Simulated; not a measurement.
# SiH3O (doublet): PBE0, B3LYP over a scan of the distance Si1–O2, cc-pVDZ, part 3 of 3

Gaussian basis; cc-pVDZ, all electrons in the functionals. The steps go on from the part before.

## (20) B3LYP, 3.000 Å

File in.yaml:

```yaml
crystal:
  periodic: [false, false, false]
  atoms:
    - {symbol: Si, position_ang: [0.011212, -0.000001, 0.988694]}
    - {symbol: O, position_ang: [-0.035884, 0.000003, -2.010936]}
    - {symbol: H, position_ang: [1.483421, -0.000114, 1.239100]}
    - {symbol: H, position_ang: [-0.613029, 1.217949, 1.565990]}
    - {symbol: H, position_ang: [-0.613217, -1.217855, 1.565990]}
basis:
  gaussian: {orbitals: cc-pVDZ}
magnetization: {spin_polarized: true, initial_magnetization: 1}
hamiltonian: {xc: {name: B3LYP}}
```

Launch:

```sh
dft run in.yaml --threads 1 --pin off --events-out ev --progress --plain --max-ram 2393MiB
```

The program printed, cut to the lines that bear on the results:

```text
Functional definition: B3LYP
  name "B3LYP"
  cite "Stephens, Devlin, Chabalowski & Frisch, J. Phys. Chem. 98, 11623 (1994) doi:10.1021/j100096a001"
  cite "Becke, Phys. Rev. A 38, 3098 (1988) doi:10.1103/PhysRevA.38.3098"
  cite "Lee, Yang & Parr, Phys. Rev. B 37, 785 (1988) doi:10.1103/PhysRevB.37.785"
  cite "Vosko, Wilk & Nusair, Can. J. Phys. 58, 1200 (1980) doi:10.1139/p80-159"
[...]
442 factors; integrals over basis functions are off by at most 1.2e-3 eV
[...]
mean field -9968.66010775 eV, -366.3415019594 hartree, gradient 4.1e-6 eV, S^2 1.335298; 6 other end points of the search recorded, 0 dependent functions left out
reference -9968.66031178 eV, -366.3415094572 hartree; 13, 12 occupied and 34, 35 virtual orbitals, 442 factors
Total energy: -9968.66031178 eV, -366.3415094572 hartree
```

Run time: 8 s. Hardware: 1 thread of Arm Neoverse V1, shared host.

From the report: ⟨S²⟩ of the determinant 1.335 (pure doublet: 0.75). The determinant is far from a pure spin state, so its energy mixes those of several spin states (harmless only where they are near-degenerate, as at dissociation).

From 1.657 Å: +3.616 eV.

## (21) B3LYP, 3.710 Å

File in.yaml:

```yaml
crystal:
  periodic: [false, false, false]
  atoms:
    - {symbol: Si, position_ang: [0.014998, -0.000001, 1.229800]}
    - {symbol: O, position_ang: [-0.043244, 0.000003, -2.479743]}
    - {symbol: H, position_ang: [1.487207, -0.000115, 1.480206]}
    - {symbol: H, position_ang: [-0.609243, 1.217949, 1.807096]}
    - {symbol: H, position_ang: [-0.609431, -1.217855, 1.807096]}
basis:
  gaussian: {orbitals: cc-pVDZ}
magnetization: {spin_polarized: true, initial_magnetization: 1}
hamiltonian: {xc: {name: B3LYP}}
```

Launched as before.

The program printed, cut to the lines that bear on the results:

```text
Functional definition: B3LYP
  name "B3LYP"
  cite "Stephens, Devlin, Chabalowski & Frisch, J. Phys. Chem. 98, 11623 (1994) doi:10.1021/j100096a001"
  cite "Becke, Phys. Rev. A 38, 3098 (1988) doi:10.1103/PhysRevA.38.3098"
  cite "Lee, Yang & Parr, Phys. Rev. B 37, 785 (1988) doi:10.1103/PhysRevB.37.785"
  cite "Vosko, Wilk & Nusair, Can. J. Phys. 58, 1200 (1980) doi:10.1139/p80-159"
[...]
441 factors; integrals over basis functions are off by at most 1.2e-3 eV
[...]
mean field -9968.14404297 eV, -366.3225369284 hartree, gradient 8.1e-6 eV, S^2 1.637629; 6 other end points of the search recorded, 0 dependent functions left out
reference -9968.14426181 eV, -366.3225449706 hartree; 13, 12 occupied and 34, 35 virtual orbitals, 441 factors
Total energy: -9968.14426181 eV, -366.3225449706 hartree
```

Run time: 8.5 s. Hardware: 1 thread of Arm Neoverse V1, shared host.

From the report: ⟨S²⟩ of the determinant 1.638 (pure doublet: 0.75). The determinant is far from a pure spin state, so its energy mixes those of several spin states (harmless only where they are near-degenerate, as at dissociation).

From 1.657 Å: +4.132 eV.

## (22) B3LYP, 4.466 Å

File in.yaml:

```yaml
crystal:
  periodic: [false, false, false]
  atoms:
    - {symbol: Si, position_ang: [0.019028, -0.000001, 1.486527]}
    - {symbol: O, position_ang: [-0.051081, 0.000004, -2.978923]}
    - {symbol: H, position_ang: [1.491237, -0.000115, 1.736933]}
    - {symbol: H, position_ang: [-0.605213, 1.217949, 2.063823]}
    - {symbol: H, position_ang: [-0.605401, -1.217855, 2.063823]}
basis:
  gaussian: {orbitals: cc-pVDZ}
magnetization: {spin_polarized: true, initial_magnetization: 1}
hamiltonian: {xc: {name: B3LYP}}
```

The command is unchanged.

The program printed, cut to the lines that bear on the results:

```text
Functional definition: B3LYP
  name "B3LYP"
  cite "Stephens, Devlin, Chabalowski & Frisch, J. Phys. Chem. 98, 11623 (1994) doi:10.1021/j100096a001"
  cite "Becke, Phys. Rev. A 38, 3098 (1988) doi:10.1103/PhysRevA.38.3098"
  cite "Lee, Yang & Parr, Phys. Rev. B 37, 785 (1988) doi:10.1103/PhysRevB.37.785"
  cite "Vosko, Wilk & Nusair, Can. J. Phys. 58, 1200 (1980) doi:10.1139/p80-159"
[...]
439 factors; integrals over basis functions are off by at most 1.2e-3 eV
[...]
mean field -9968.00334125 eV, -366.3173662355 hartree, gradient 7.1e-6 eV, S^2 1.730107; 7 other end points of the search recorded, 0 dependent functions left out
reference -9968.00356808 eV, -366.3173745715 hartree; 13, 12 occupied and 34, 35 virtual orbitals, 439 factors
Total energy: -9968.00356808 eV, -366.3173745715 hartree
```

Wall time 15 s (1 thread of Arm Neoverse V1, shared host).

From the report: ⟨S²⟩ of the determinant 1.730 (pure doublet: 0.75). The determinant is far from a pure spin state, so its energy mixes those of several spin states (harmless only where they are near-degenerate, as at dissociation).

From 1.657 Å: +4.273 eV.

## (23) B3LYP, 5.526 Å

File in.yaml:

```yaml
crystal:
  periodic: [false, false, false]
  atoms:
    - {symbol: Si, position_ang: [0.024680, -0.000002, 1.846487]}
    - {symbol: O, position_ang: [-0.062070, 0.000005, -3.678832]}
    - {symbol: H, position_ang: [1.496889, -0.000116, 2.096893]}
    - {symbol: H, position_ang: [-0.599561, 1.217948, 2.423783]}
    - {symbol: H, position_ang: [-0.599749, -1.217856, 2.423783]}
basis:
  gaussian: {orbitals: cc-pVDZ}
magnetization: {spin_polarized: true, initial_magnetization: 1}
hamiltonian: {xc: {name: B3LYP}}
```

Same command.

The program printed, cut to the lines that bear on the results:

```text
Functional definition: B3LYP
  name "B3LYP"
  cite "Stephens, Devlin, Chabalowski & Frisch, J. Phys. Chem. 98, 11623 (1994) doi:10.1021/j100096a001"
  cite "Becke, Phys. Rev. A 38, 3098 (1988) doi:10.1103/PhysRevA.38.3098"
  cite "Lee, Yang & Parr, Phys. Rev. B 37, 785 (1988) doi:10.1103/PhysRevB.37.785"
  cite "Vosko, Wilk & Nusair, Can. J. Phys. 58, 1200 (1980) doi:10.1139/p80-159"
[...]
438 factors; integrals over basis functions are off by at most 1.2e-3 eV
[...]
mean field -9967.97589194 eV, -366.3163574922 hartree, gradient 2.2e-6 eV, S^2 1.752660; 4 other end points of the search recorded, 0 dependent functions left out
reference -9967.97613388 eV, -366.3163663830 hartree; 13, 12 occupied and 34, 35 virtual orbitals, 438 factors
Total energy: -9967.97613388 eV, -366.3163663830 hartree
```

It took 16 s on 1 thread of Arm Neoverse V1, shared host.

From the report: ⟨S²⟩ of the determinant 1.753 (pure doublet: 0.75). The determinant is far from a pure spin state, so its energy mixes those of several spin states (harmless only where they are near-degenerate, as at dissociation).

From 1.657 Å: +4.300 eV.

## (24) The comparison

The yardstick is UCCSDT(Q), where the cluster series has nearly closed. It comes from earlier runs at the same points. Energies in eV, counted from 1.657 Å; blanks weren't run or aren't comparable.

```
    level  1.341 Å  1.507 Å  1.657 Å  1.792 Å  2.071 Å  2.254 Å  2.695 Å  3.000 Å  3.710 Å  4.466 Å  5.526 Å
UCCSDT(Q)    3.425    0.740    0.000    0.002    0.817    1.506    2.862                      3.793         
     PBE0    3.148    0.636    0.000    0.060    0.947    1.686    3.136    3.639    4.084    4.184    4.203
    B3LYP    3.125    0.630    0.000    0.056    0.913    1.627    3.073    3.616    4.132    4.273    4.300
```

Largest miss and mean time a point (UCCSDT(Q) took 80 s a point; shared hosts):

```
level  largest miss (eV)    where  time a point
 PBE0             +0.392  4.466 Å         7.2 s
B3LYP             +0.480  4.466 Å           6 s
```

## (25) What came out

This closing draws on all 3 parts.

| quantity | value |
| --- | --- |
| span of the UCCSDT(Q) curve (points where it is known) | 3.793 eV |
| largest miss, PBE0 | +0.392 eV (4.466 Å) |
| largest miss, B3LYP | +0.480 eV (4.466 Å) |

**Reading.** Misses are known at 7 of 10 points at best, and only functionals with that many are ranked. Of the functionals, PBE0 keep the smallest largest miss at the points compared (at most 0.392 eV) and B3LYP strays most (0.480 eV, at 4.466 Å). PBE0, B3LYP clearly break the spin symmetry at some points (⟨S²⟩ up to 1.00 above the pure value), so energy there is bought with a mixed spin. Functionals and the yardstick converge differently with the basis, so part of each miss in cc-pVDZ is the basis.
